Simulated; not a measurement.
# LiNa− (doublet): one geometry, many settings at distance Li1–Na2 = 4.595 Å

What do other methods and options give for LiNa− (doublet) at this geometry, and how long do they take?

The runs use an electronic-structure code, Gaussian basis; the settings change from run to run.

38 further runs of the same task are left out: 20 for a known fault of the program, 11 that didn't finish, 7 set aside as unsound or not needed.

**1. What is computed**

The geometry derives from a PBE0/def2-TZVPD stationary point (not a proven minimum). One bond is set to the value named and the two fragments are kept rigid.

2 atoms, charge -1, spin multiplicity 2.

Atoms are counted from 1 here; the program's logs count them from 0.

No contacts short enough for the rule that draws bonds.

Geometry (Å):

```xyz
2
LiNa
Li    0.00000    0.00000    0.00000
Na    0.00000    0.00000    4.59500
```

**2. CCSD on ROHF/pcseg-2**

Contents of in.yaml:

```yaml
crystal:
  periodic: [false, false, false]
  atoms:
    - {symbol: Li, position_ang: [0.000000, 0.000000, 0.000000]}
    - {symbol: Na, position_ang: [0.000000, 0.000000, 4.595000]}
basis:
  gaussian: {orbitals: pcseg-2}
total_charge: -1
magnetization: {spin_polarized: false, initial_magnetization: 1}
correlation: {method: ccsd, electrons: all}
scf: {lower_state_search: off}
```

The run is started by

```
$ dft run in.yaml --threads 1 --pin off --events-out ev --progress --plain --max-ram 2393MiB
```

The log of the run (excerpt; [...] marks lines left out):

```text
Functional definition: HF
  name "HF"
  cite "Fock, Z. Phys. 61, 126 (1930) doi:10.1007/BF01340294"
  parent pbe
[...]
324 factors; integrals over basis functions are off by at most 3.1e-4 eV
[...]
mean field -4606.34178040 eV, -169.2799381389 hartree, gradient 2.2e-6 eV, S^2 0.750000; 0 other end points of the search recorded, 0 dependent functions left out
reference -4606.34178040 eV, -169.2799381389 hartree; 8, 7 occupied and 26, 27 virtual orbitals, 324 factors
second order -1.22025596 eV of doubles, -0.01003697 eV of singles
cycle   1  -1.47083913 eV  change   -2.4e-1 eV  update   1.0e-1
[...]
cycle  15  -1.74257684 eV  change   -3.5e-6 eV  update   1.5e-5
Total energy: -4608.08435724 eV, -169.3439766568 hartree
Checks for a lower state left out: stability, starts, cluster_reference, orbital_swaps, neighbouring_geometries, increment
```

Run time: 0.54 s. Hardware: 1 thread of Arm Neoverse V1, shared host.

From the report: correlation -1.7426 eV; T1 0.061; largest double amplitude 0.18.

**3. CISDT/STO-3G**

Contents of in.yaml:

```yaml
crystal:
  periodic: [false, false, false]
  atoms:
    - {symbol: Li, position_ang: [0.000000, 0.000000, 0.000000]}
    - {symbol: Na, position_ang: [0.000000, 0.000000, 4.595000]}
basis:
  gaussian: {orbitals: STO-3G}
total_charge: -1
magnetization: {spin_polarized: false, initial_magnetization: 1}
correlation: {active_space: {ras: {orbitals: [1, 1, 6], electrons: 3, max_holes: 3, max_particles: 3}, fixed_orbitals: true}}
```

Same command.

The log of the run:

```text
Functional definition: HF
  name "HF"
  cite "Fock, Z. Phys. 61, 126 (1930) doi:10.1007/BF01340294"
  parent pbe
  exchange = exact_x
  correlation = 0
141 factors; integrals over basis functions are off by at most 3.1e-4 eV
mean field evaluation 1: about -4538.2546 eV, gradient 1.9e1 eV
mean field evaluation 2: about -4538.4302 eV, gradient 1.9e1 eV
mean field evaluation 4: about -4541.2502 eV, gradient 3.8e0 eV
mean field evaluation 8: about -4541.2966 eV, gradient 8.1e-1 eV
mean field evaluation 16: about -4541.3083 eV, gradient 1.7e-6 eV
mean field evaluation 32: about -4540.2644 eV, gradient 1.4e0 eV
mean field evaluation 64: about -4539.7403 eV, gradient 7.4e-5 eV
mean field -4541.30828960 eV, -166.8900014334 hartree, gradient 1.7e-6 eV, S^2 0.750000; 5 other end points of the search recorded, 0 dependent functions left out
reference -4541.30828960 eV, -166.8900014334 hartree; 8, 7 occupied and 6, 7 virtual orbitals, 141 factors
state -4542.39500463 eV, -166.9299374741 hartree
Total energy: -4542.39500463 eV, -166.9299374741 hartree
```

Wall time 0.12 s (1 thread of Arm Neoverse V1, shared host).

From the report: 64 determinants.

**4. MRCISD+Q(1,6)/def2-SVPD**

Contents of in.yaml:

```yaml
crystal:
  periodic: [false, false, false]
  atoms:
    - {symbol: Li, position_ang: [0.000000, 0.000000, 0.000000]}
    - {symbol: Na, position_ang: [0.000000, 0.000000, 4.595000]}
basis:
  gaussian: {orbitals: def2-SVPD}
total_charge: -1
magnetization: {spin_polarized: false, initial_magnetization: 1}
correlation: {method: fic_mrcisd_q, electrons: valence, active_space: {window: {electrons: 1, orbitals: 6}}}
```

Same command.

The log of the run (excerpt; [...] marks lines left out):

```text
Functional definition: HF
  name "HF"
  cite "Fock, Z. Phys. 61, 126 (1930) doi:10.1007/BF01340294"
  parent pbe
[...]
326 factors; integrals over basis functions are off by at most 2.5e-4 eV
[...]
mean field -4604.75936372 eV, -169.2217853986 hartree, gradient 1.4e-6 eV, S^2 0.750000; 9 other end points of the search recorded, 0 dependent functions left out
reference -4604.75936372 eV, -169.2217853986 hartree; 8, 7 occupied and 22, 23 virtual orbitals, 326 factors
state -4604.75936372 eV, -169.2217853986 hartree
contracted CI cycle   1: correlation 0.00000000 eV, 0.0000000000 hartree, residual 4.58e0 eV
contracted CI cycle   2: correlation -0.82185726 eV, -0.0302026974 hartree, residual 1.83e0 eV
contracted CI cycle   3: correlation -0.95473194 eV, -0.0350857518 hartree, residual 7.44e-1 eV
contracted CI cycle   4: correlation -0.98135747 eV, -0.0360642220 hartree, residual 3.35e-1 eV
contracted CI cycle   5: correlation -0.98598227 eV, -0.0362341802 hartree, residual 1.48e-1 eV
[...]
contracted CI cycle  10: correlation -0.97383648 eV, -0.0357878304 hartree, residual 9.72e-3 eV
contracted CI cycle  11: correlation -0.97383955 eV, -0.0357879432 hartree, residual 4.57e-3 eV
contracted CI cycle  12: correlation -0.97384016 eV, -0.0357879657 hartree, residual 1.95e-3 eV
contracted CI cycle  13: correlation -0.97384028 eV, -0.0357879702 hartree, residual 8.61e-4 eV
contracted CI cycle  14: correlation -0.97384030 eV, -0.0357879708 hartree, residual 3.23e-4 eV
state -4604.73763121 eV, -169.2209867438 hartree; corrected -4605.94362838 eV, -169.2653063221 hartree
state -4604.73763121 eV, -169.2209867438 hartree; corrected -4605.94362838 eV, -169.2653063221 hartree
the orbitals are reached from a further start. From the first start the search ends at -4604.75936372 eV, -169.2217853986 hartree
WARN: 5 active orbitals are nearly empty or full. The corrections depend on them more than the energy does, and are more stable in an active space without them
WARN: the results are in doubt because another end's mean lies 0.022 eV lower, and its corrected mean 0.001 eV higher
Total energy: -4605.94362838 eV, -169.2653063221 hartree
In doubt: another end's mean lies 0.022 eV lower, and its corrected mean 0.001 eV higher
```

Wall time 1.8 s (1 thread of Arm Neoverse V1, shared host).

From the report: 2 determinants; active occupations 1.00, 0.00, 0.00, 0.00, 0.00, 0.00. The program marks this result as in doubt; its last lines say why.

**5. HF/6-31G**

Contents of in.yaml:

```yaml
crystal:
  periodic: [false, false, false]
  atoms:
    - {symbol: Li, position_ang: [0.000000, 0.000000, 0.000000]}
    - {symbol: Na, position_ang: [0.000000, 0.000000, 4.595000]}
basis:
  gaussian: {orbitals: 6-31G}
total_charge: -1
magnetization: {spin_polarized: false, initial_magnetization: 1}
hamiltonian: {xc: hf}
accuracy: high
output: {forces: true, orbitals: {seedname: orbitals}}
```

Same command.

The log of the run (excerpt; [...] marks lines left out):

```text
Functional definition: HF
  name "HF"
  cite "Fock, Z. Phys. 61, 126 (1930) doi:10.1007/BF01340294"
  parent pbe
[...]
430 factors; integrals over basis functions are off by at most 5.6e-9 eV
[...]
mean field -4606.08757318 eV, -169.2705961961 hartree, gradient 2.7e-8 eV, S^2 0.750000; 4 other end points of the search recorded, 0 dependent functions left out
[...]
reference -4606.08757318 eV, -169.2705961961 hartree; 8, 7 occupied and 14, 15 virtual orbitals, 430 factors
Total energy: -4606.08757318 eV, -169.2705961961 hartree
Atom 0 at     0.000000     0.000000     0.000000 Å, force     0.000000    -0.000000     0.117420 eV/Å
Atom 1 at     0.000000     0.000000     4.595000 Å, force    -0.000000    -0.000000    -0.117420 eV/Å
Dipole moment:     0.000000     0.000000     0.668898 e Å
```

Run time: 0.36 s. Hardware: 1 thread of Arm Neoverse V1, shared host.

**6. NEVPT2(3,9)/6-31G**

Contents of in.yaml:

```yaml
crystal:
  periodic: [false, false, false]
  atoms:
    - {symbol: Li, position_ang: [0.000000, 0.000000, 0.000000]}
    - {symbol: Na, position_ang: [0.000000, 0.000000, 4.595000]}
basis:
  gaussian: {orbitals: 6-31G, fitting: {mean_field: def2-universal-jkfit}}
total_charge: -1
magnetization: {spin_polarized: false, initial_magnetization: 1}
correlation: {method: sc_nevpt2, electrons: outside_noble_gas, active_space: {window: {electrons: 3, orbitals: 9}, states: [{multiplicity: 2, weights: [1, 0.5]}], root: 1}}
scf: {lower_state_search: light}
```

Same command.

The log of the run (excerpt; [...] marks lines left out):

```text
Functional definition: HF
  name "HF"
  cite "Fock, Z. Phys. 61, 126 (1930) doi:10.1007/BF01340294"
  parent pbe
[...]
163 factors; integrals over basis functions are off by at most 6.4e-2 eV
[...]
mean field -4606.08801770 eV, -169.2706125320 hartree, gradient 1.3e-6 eV, S^2 0.750000; 9 other end points of the search recorded, 0 dependent functions left out
reference -4606.08801770 eV, -169.2706125320 hartree; 8, 7 occupied and 14, 15 virtual orbitals, 163 factors
state -4607.00321324 eV, -169.3042453477 hartree
state -4606.41163999 eV, -169.2825054316 hartree
state -4607.00321324 eV, -169.3042453477 hartree; corrected -4607.02217287 eV, -169.3049421012 hartree
state -4606.41163999 eV, -169.2825054316 hartree; corrected -4606.45852350 eV, -169.2842283689 hartree
Total energy: -4606.45852350 eV, -169.2842283689 hartree
```

It took 0.93 s on 1 thread of Arm Neoverse V1, shared host.

From the report: 100 determinants; active occupations (of the averaged states) 1.54, 1.10, 0.22, 0.04, 0.04, 0.02, 0.02, 0.01, 0.01.

**7. CISD/aug-cc-pVTZ**

Contents of in.yaml:

```yaml
crystal:
  periodic: [false, false, false]
  atoms:
    - {symbol: Li, position_ang: [0.000000, 0.000000, 0.000000]}
    - {symbol: Na, position_ang: [0.000000, 0.000000, 4.595000]}
basis:
  gaussian: {orbitals: aug-cc-pVTZ}
total_charge: -1
magnetization: {spin_polarized: false, initial_magnetization: 1}
hamiltonian: {pseudopotentials: {relativity: scalar}}
correlation: {active_space: {ras: {orbitals: [1, 1, 88], electrons: 3, max_holes: 2, max_particles: 2}, fixed_orbitals: true}}
```

The command is unchanged.

The log of the run (excerpt; [...] marks lines left out):

```text
Functional definition: HF
  name "HF"
  cite "Fock, Z. Phys. 61, 126 (1930) doi:10.1007/BF01340294"
  parent pbe
[...]
504 factors; integrals over basis functions are off by at most 1.2e-3 eV
[...]
mean field -4612.00468831 eV, -169.4880461663 hartree, gradient 8.9e-6 eV, S^2 0.750000; 11 other end points of the search recorded, 0 dependent functions left out
reference -4612.00468831 eV, -169.4880461663 hartree; 8, 7 occupied and 88, 89 virtual orbitals, 504 factors
state -4612.91735084 eV, -169.5215858956 hartree
Total energy: -4612.91735084 eV, -169.5215858956 hartree
Relativity: scalar
```

Run time: 6 s. Hardware: 1 thread of Arm Neoverse V1, shared host; peak memory 0.32 GiB.

From the report: 6,756 determinants.

**8. CCSD on ROHF/6-31++G****

Contents of in.yaml:

```yaml
crystal:
  periodic: [false, false, false]
  atoms:
    - {symbol: Li, position_ang: [0.000000, 0.000000, 0.000000]}
    - {symbol: Na, position_ang: [0.000000, 0.000000, 4.595000]}
basis:
  gaussian: {orbitals: "6-31++G**"}
total_charge: -1
magnetization: {spin_polarized: false, initial_magnetization: 1}
correlation: {method: ccsd, electrons: all}
```

Same command.

The log of the run (excerpt; [...] marks lines left out):

```text
Functional definition: HF
  name "HF"
  cite "Fock, Z. Phys. 61, 126 (1930) doi:10.1007/BF01340294"
  parent pbe
[...]
374 factors; integrals over basis functions are off by at most 1.9e-4 eV
[...]
mean field -4606.25031648 eV, -169.2765769019 hartree, gradient 5.2e-6 eV, S^2 0.750000; 17 other end points of the search recorded, 0 dependent functions left out
[...]
determinant -4606.25031648 eV, -169.2765769019 hartree, with singles and doubles -4607.21111283 eV, -169.3118855167 hartree
determinant -4606.23788625 eV, -169.2761200995 hartree, with singles and doubles -4607.22889055 eV, -169.3125388357 hartree
determinant -4606.13412097 eV, -169.2723067956 hartree, with singles and doubles -4607.25957997 eV, -169.3136666513 hartree
determinant -4605.21796239 eV, -169.2386385890 hartree, with singles and doubles -4606.24710479 eV, -169.2764588747 hartree
[...]
determinant -4606.25031648 eV, -169.2765769019 hartree, with singles and doubles -4607.21412344 eV, -169.3119961545 hartree
determinant -4606.23788625 eV, -169.2761200995 hartree, with singles and doubles -4607.22301519 eV, -169.3123229204 hartree
determinant -4606.13412097 eV, -169.2723067956 hartree, with singles and doubles -4607.22213459 eV, -169.3122905590 hartree
determinant -4606.06843344 eV, -169.2698928234 hartree, with singles and doubles -4607.22414506 eV, -169.3123644423 hartree
determinant -4606.06843344 eV, -169.2698928234 hartree, with singles and doubles -4607.22398987 eV, -169.3123587393 hartree
unrestricted determinant -4606.51383226 eV, -169.2862609283 hartree, S^2 1.2520
reference -4606.13412097 eV, -169.2723067956 hartree; 8, 7 occupied and 34, 35 virtual orbitals, 374 factors
second order -0.66915352 eV of doubles, -0.06696648 eV of singles
cycle   1  -1.08801382 eV  change   -2.0e-7 eV  update   2.5e-6
Total energy: -4607.22213479 eV, -169.3122905662 hartree
```

Run time: 10 s. Hardware: 1 thread of Arm Neoverse V1, shared host.

From the report: correlation -1.0880 eV; T1 0.033; largest double amplitude 0.12.

**9. CCSD on UHF/cc-pVDZ**

Contents of in.yaml:

```yaml
crystal:
  periodic: [false, false, false]
  atoms:
    - {symbol: Li, position_ang: [0.000000, 0.000000, 0.000000]}
    - {symbol: Na, position_ang: [0.000000, 0.000000, 4.595000]}
basis:
  gaussian: {orbitals: cc-pVDZ}
total_charge: -1
magnetization: {spin_polarized: true, initial_magnetization: 1}
correlation: {method: ccsd, electrons: outside_noble_gas, diis_vectors: 1}
output: {forces: true}
```

Same command.

The log of the run (excerpt; [...] marks lines left out):

```text
Functional definition: HF
  name "HF"
  cite "Fock, Z. Phys. 61, 126 (1930) doi:10.1007/BF01340294"
  parent pbe
[...]
297 factors; integrals over basis functions are off by at most 8.4e-4 eV
[...]
mean field -4606.86536040 eV, -169.2991793493 hartree, gradient 2.7e-6 eV, S^2 1.306266; 24 other end points of the search recorded, 0 dependent functions left out
determinant -4606.86536040 eV, -169.2991793493 hartree, with singles and doubles -4607.45990488 eV, -169.3210284557 hartree
determinant -4606.67187537 eV, -169.2920689054 hartree, with singles and doubles -4607.28785289 eV, -169.3147056618 hartree
determinant -4606.66970779 eV, -169.2919892485 hartree, with singles and doubles -4607.25869232 eV, -169.3136340308 hartree
determinant -4605.77480363 eV, -169.2591021270 hartree, with singles and doubles -4606.62039454 eV, -169.2901770200 hartree
[...]
determinant -4606.50463420 eV, -169.2859229060 hartree, with singles and doubles -4607.44827343 eV, -169.3206010078 hartree
determinant -4606.50463420 eV, -169.2859229060 hartree, with singles and doubles -4607.46336798 eV, -169.3211557224 hartree
6 core orbitals not correlated: weight in the atoms' cores, before any rotation towards them, 1.000 or more for the frozen orbitals, at most 0.000 for the correlated occupied ones
reference -4606.86536040 eV, -169.2991793493 hartree; 2, 1 occupied and 24, 25 virtual orbitals, 297 factors
second order -0.25130611 eV of doubles, -0.00000000 eV of singles
cycle   1  -0.62795641 eV  change   -2.2e-7 eV  update   3.6e-6
[...]
cycle   6  -0.62795828 eV  change   -2.0e-7 eV  update   2.4e-7
[...]
Total energy: -4607.49331868 eV, -169.3222563904 hartree
Atom 0 at     0.000000     0.000000     0.000000 Å, force    -0.000000    -0.000000     0.209925 eV/Å
Atom 1 at     0.000000     0.000000     4.595000 Å, force     0.000000    -0.000000    -0.209925 eV/Å
Dipole moment:     0.000000    -0.000000     1.375546 e Å
```

It took 2.4 s on 1 thread of Arm Neoverse V1, shared host.

From the report: ⟨S²⟩ of the determinant 1.306 (pure doublet: 0.75); correlation -0.6280 eV; T1 0.139; largest double amplitude 0.15. The determinant is far from a pure spin state, so its energy mixes those of several spin states (harmless only where they are near-degenerate, as at dissociation).

**10. MP2 on UHF/cc-pVDZ**

in.yaml, as its differences from that of step 9:

```diff
@@ -9,3 +9,3 @@
 magnetization: {spin_polarized: true, initial_magnetization: 1}
-correlation: {method: ccsd, electrons: outside_noble_gas, diis_vectors: 1}
-output: {forces: true}
+correlation: {method: mp2, electrons: all}
+scf: {lower_state_search: off}
```

Launched as before.

The log of the run:

```text
Functional definition: HF
  name "HF"
  cite "Fock, Z. Phys. 61, 126 (1930) doi:10.1007/BF01340294"
  parent pbe
  exchange = exact_x
  correlation = 0
these checks for a lower state are left out or cut short: stability, starts, cluster_reference, orbital_swaps, neighbouring_geometries, increment
297 factors; integrals over basis functions are off by at most 8.4e-4 eV
mean field evaluation 1: about -4606.3841 eV, gradient 1.1e0 eV
mean field evaluation 2: about -4606.3849 eV, gradient 1.1e0 eV
mean field evaluation 4: about -4606.6376 eV, gradient 9.2e-1 eV
mean field evaluation 8: about -4606.8631 eV, gradient 1.4e-1 eV
mean field -4606.86536040 eV, -169.2991793493 hartree, gradient 2.7e-6 eV, S^2 1.306266; 0 other end points of the search recorded, 0 dependent functions left out
reference -4606.86536040 eV, -169.2991793493 hartree; 8, 7 occupied and 24, 25 virtual orbitals, 297 factors
second order -0.29008235 eV of doubles, -0.00000000 eV of singles
Total energy: -4607.15544275 eV, -169.3098396788 hartree
Checks for a lower state left out: stability, starts, cluster_reference, orbital_swaps, neighbouring_geometries, increment
```

Run time: 0.18 s. Hardware: 1 thread of Arm Neoverse V1, shared host.

From the report: ⟨S²⟩ of the determinant 1.306 (pure doublet: 0.75). The determinant is far from a pure spin state, so its energy mixes those of several spin states (harmless only where they are near-degenerate, as at dissociation).

**11. All runs side by side**

 † marks a result that the program doubts.

| level | correlated | functions | energy (eV) | time |
| --- | --- | --- | --- | --- |
| CCSD on ROHF/pcseg-2 | all | 34 | -4608.0844 | 0.54 s |
| CISDT/STO-3G | outside noble gas | 14 | -4542.3950 | 0.12 s |
| MRCISD+Q(1,6)/def2-SVPD † | valence | 30 | -4605.9436 | 1.8 s |
| HF/6-31G |  | 22 | -4606.0876 | 0.36 s |
| NEVPT2(3,9)/6-31G (excited root 1 of an average) | outside noble gas | 22 | -4606.4585 | 0.93 s |
| CISD/aug-cc-pVTZ (relativity set) | outside noble gas | 96 | -4612.9174 | 6 s |
| CCSD on ROHF/6-31++G** | all | 42 | -4607.2221 | 10 s |
| CCSD on UHF/cc-pVDZ | outside noble gas | 32 | -4607.4933 | 2.4 s |
| MP2 on UHF/cc-pVDZ | all | 32 | -4607.1554 | 0.18 s |

**12. What came out**

```
quantity                         value
    runs                             9
quickest          CISDT/STO-3G, 0.12 s
 slowest  CCSD on ROHF/6-31++G**, 10 s
```

What this shows: Total energies in different bases, with other cores or another treatment of relativity can't be set against each other. CCSD on ROHF/6-31++G** took 84 times as long as CISDT/STO-3G; the jobs differ in more than the method.
